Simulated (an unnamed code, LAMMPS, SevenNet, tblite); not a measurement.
How well does each level of theory give the lattice constant a of zinc-blende ZnSe?

Reference value: 5.668 Å (measured, room temperature, not corrected to a static lattice; as tabulated in Albrecht et al. (1997), arXiv:cond-mat/9706128).

```csv
level (code),value (Å)
Stillinger–Weber CdTeZnSeHgS0.sw (LAMMPS),5.669
GFN1-xTB (tblite),(withheld)
SevenNet-l3i5 (SevenNet),5.740
LDA (unnamed code),5.567
PBE (unnamed code),5.733
PBE-D3(BJ) (unnamed code),5.655
r²SCAN+rVV10 (unnamed code),(withheld)
```

Task: Fill in the missing entries.

Result: 
- GFN1-xTB (tblite), value (Å): 5.868
- r²SCAN+rVV10 (unnamed code), value (Å): 5.640

Differences against the reference: Stillinger–Weber CdTeZnSeHgS0.sw +0.02 %, GFN1-xTB +3.53 %, SevenNet-l3i5 +1.27 %, LDA -1.78 %, PBE +1.15 %, PBE-D3(BJ) -0.23 %, r²SCAN+rVV10 -0.49 %.

Leaving aside Stillinger–Weber CdTeZnSeHgS0.sw, which can be fitted to such values or carry a doubt: The reference is not for a static lattice or low temperature, so close values are not ranked against it. Off by more than 1.25 % (a bound picked here): GFN1-xTB (+3.53 %), SevenNet-l3i5 (+1.27 %), LDA (-1.78 %).

The reference has no zero-point or thermal correction, while the calculations are for a static lattice, so the differences are not the levels' errors alone. A static lattice is as a rule a little smaller than the measured one.  Stillinger–Weber CdTeZnSeHgS0.sw: the potential file covers more elements than this solid holds. GFN1-xTB: the method was fitted mainly to molecules. GFN1-xTB: this level closes the gap of the solid. GFN1-xTB: the run uses a supercell at the zone centre in place of a k mesh. Cutoffs and k meshes differ between the levels. The unnamed code's density-functional and Hartree–Fock values are scalar-relativistic unless marked +SOC, with PAW data made under PBE.

Empirical potentials (Stillinger–Weber CdTeZnSeHgS0.sw) are fitted to chosen data, which need not cover the solid at hand: agreement can be built in, and what lay outside the fit can be far off. Machine-learned potentials (SevenNet-l3i5) are trained on DFT data, which may include these solids.

Differences are worked out from the printed values.
